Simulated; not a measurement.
# BNH₄ (singlet): trial inputs and their diagnosis at a displaced geometry (v2)

3 inputs are run for BNH₄ (singlet) as typed; the log has to tell whether the result can be used and what must change.

Program: an electronic-structure code, Gaussian basis. Level of theory: the settings change from run to run. These are calculated values, not measurements.

10 further runs of the same task are left out: 1 for a known fault of the program, 2 that didn't finish, 7 set aside as unsound or not needed.

### 1 The geometry

The geometry is a PBE0/def2-TZVP stationary point (not a proven minimum) with its atoms shifted at random (size 0.100 Å).

6 atoms, charge 0, spin multiplicity 1.

Atoms are counted from 1 here; the program's logs count them from 0.

Bond lengths: B1–N2 1.383 Å, B1–H3 1.181 Å, B1–H4 1.277 Å, N2–H5 0.979 Å, N2–H6 1.135 Å. Angles: N2–B1–H3 118.5°, N2–B1–H4 118.2°, H3–B1–H4 122.0°, B1–N2–H5 130.6°, B1–N2–H6 121.5°, H5–N2–H6 104.0°.

### 2 Input 1

The input, in.yaml:

```yaml
crystal:
  periodic: [false, false, false]
  atoms:
    - {symbol: B, position_ang: [0.086207, 0.005717, 0.765667]}
    - {symbol: N, position_ang: [-0.078667, 0.014091, -0.607710]}
    - {symbol: H, position_ang: [-0.002047, 1.028571, 1.349495]}
    - {symbol: H, position_ang: [0.081062, -1.120506, 1.367709]}
    - {symbol: H, position_ang: [-0.021997, 0.748616, -1.251818]}
    - {symbol: H, position_ang: [0.111533, -0.913823, -1.232852]}
basis:
  gaussian: {orbitals: "6-31G*"}
magnetization: {spin_polarized: true, initial_magnetization: 0}
correlation: {method: ccsd, electrons: all}
symmetry: c1
```

Run with:

```console
dft run in.yaml --threads 1 --pin off --events-out ev --progress --plain --max-ram 2176MiB
```

Standard output:

```text
Error: YAML parse error: error: line 14 column 1: unknown field `symmetry`, expected one of crystal, accuracy, basis, kpoints, hamiltonian, magnetization, projection, total_charge, correlation, batch, efield, external_charges, scf, relax, neb, saddle, md, ramp, phonons, dielectric, real_time, elastic, magnetic_configurations, gw, evaluate, workflow, output, checkpoint, execution
  --> <input>:14:1
   |
12 | magnetization: {spin_polarized: true, initial_magnetization: 0}
13 | correlation: {method: ccsd, electrons: all}
14 | symmetry: c1
   | ^ unknown field `symmetry`, expected one of crystal, accuracy, basis, kpoints, hamiltonian, magnetization, projection, total_charge, correlation, batch, efield, external_charges, scf, relax, neb, saddle, md, ramp, phonons, dielectric, real_time, elastic, magnetic_configurations, gw, evaluate, workflow, output, checkpoint, execution
```

It took 0.03 s on 1 thread of Arm Neoverse V1, shared host.

What is wrong: The run was refused. The input holds a key that the program doesn't read here. Fix: remove it or spell it as the reference does.

### 3 Input 2

The input, in.yaml:

```yaml
crystal:
  periodic: [false, false, false]
  atoms:
    - {symbol: B, position_ang: [0.086207, 0.005717, 0.765667]}
    - {symbol: N, position_ang: [-0.078667, 0.014091, -0.607710]}
    - {symbol: H, position_ang: [-0.002047, 1.028571, 1.349495]}
    - {symbol: H, position_ang: [0.081062, -1.120506, 1.367709]}
    - {symbol: H, position_ang: [-0.021997, 0.748616, -1.251818]}
    - {symbol: H, position_ang: [0.111533, -0.913823, -1.232852]}
basis:
  gaussian: {orbitals: cc-pVDZ}
correlation: {method: fic_mrcisd_q, electrons: outside_noble_gas, active_space: {window: {electrons: 2, orbitals: 2}, places: [1, 2]}}
accuracy: high
```

The command is unchanged.

Standard output:

```text
Error: invalid value for `correlation.active_space`: name one of window, places and ras
```

Wall time 0.03 s (1 thread of Arm Neoverse V1, shared host).

What is wrong: The run was refused. The active space is defined twice. Fix: keep one definition.

### 4 Input 3

The input, in.yaml:

```yaml
crystal:
  periodic: [false, false, false]
  atoms:
    - {symbol: B, position_ang: [0.086207, 0.005717, 0.765667]}
    - {symbol: N, position_ang: [-0.078667, 0.014091, -0.607710]}
    - {symbol: H, position_ang: [-0.002047, 1.028571, 1.349495]}
    - {symbol: H, position_ang: [0.081062, -1.120506, 1.367709]}
    - {symbol: H, position_ang: [-0.021997, 0.748616, -1.251818]}
    - {symbol: H, position_ang: [0.111533, -0.913823, -1.232852]}
basis:
  gaussian: {orbitals: def2-SVP}
magnetization: {spin_polarized: false}
correlation: {method: ccsd_t, frozen_orbitals: {B: 20}}
scf: {lower_state_search: off}
```

Same command.

Standard output:

```text
Functional definition: HF
  name "HF"
  cite "Fock, Z. Phys. 61, 126 (1930) doi:10.1007/BF01340294"
  parent pbe
  exchange = exact_x
  correlation = 0
these checks for a lower state are left out or cut short: stability, starts, cluster_reference, orbital_swaps, neighbouring_geometries, increment
Error: "frozen_orbitals" has no count for N
```

Run time: 0.03 s. Hardware: 1 thread of Arm Neoverse V1, shared host.

What is wrong: The run was refused. The frozen-orbital counts are incomplete or too large. Fix: leave frozen_orbitals out, or give each element a count that its core has.

### 5 How the runs ended

```csv
input,level,ended,cause,time
1,CCSD on UHF/6-31G*,refused,the input holds a key that the program doesn't read here,0.03 s
2,"MRCISD+Q(2,2)/cc-pVDZ",refused,the active space is defined twice,0.03 s
3,CCSD(T) on RHF/def2-SVP,refused,the frozen-orbital counts are incomplete or too large,0.03 s
```

3 refused.
